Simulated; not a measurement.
**Enthalpy of formation of some carbides**

Method: PBEsol (plane waves, PAW; the unnamed code). References are measured values at room or unstated temperature, uncorrected unless marked, so that the deviations hold thermal and zero-point effects besides the level's error.

Values in eV/atom.

```csv
solid,reference,PBEsol,deviation (eV/atom)
hexagonal WC,-0.210,-0.236,-0.026
rock-salt HfC,-1.171,-0.995,+0.176
"Al4C3 (R-3m, No. 166)",-0.319,-0.095,+0.224
rock-salt ZrC,-1.019,-0.923,+0.096
rock-salt TaC,-0.747,-0.677,+0.070
rock-salt NbC,-0.733,-0.620,+0.113
rock-salt TiC,-0.956,-0.916,+0.040
```

Over these 7 solids the mean deviation is +0.099 eV/atom, the mean absolute deviation 0.106 eV/atom (median 0.096 eV/atom), and the worst case Al4C3 (R-3m, No. 166) at +0.224 eV/atom; the value is above the reference in 6 of 7 cases.

Spin–orbit coupling is left out, also for the solids with elements from indium on (hexagonal WC, rock-salt HfC, rock-salt TaC); its size isn't shown.

Formation is from the elements' reference phases, gases as molecules.

Differences are worked out from the printed values.

The solid named is at each level's own relaxed cell; a reference phase can be a single point on another level's cell. The unnamed code's density-functional and Hartree–Fock values are scalar-relativistic unless marked +SOC, with PAW data made under PBE.

Run without spin polarisation: hexagonal WC, Al4C3, rock-salt TaC, rock-salt NbC.

Not in this set, of the carbides with a reference value in our tables and a result at some level: 13 for a reference of another kind, counted apart; 4 for no value at PBEsol (not run, a failed fit, an unstable or unbound cell, or a value held back for tests); 1 for sources at odds; 1 for a run that ended without the magnetic order (PBEsol). These can be a level's best or worst cases. At least 3 more with a reference value are held back for tests. Solids without a released value at any level aren't counted. Sums of energies from LAMMPS, tight-binding programs and other DFT programs aren't taken. Layered and molecular crystals are counted apart.

References as tabulated in Wang et al. (2021), doi:10.1038/s41598-021-94550-5.
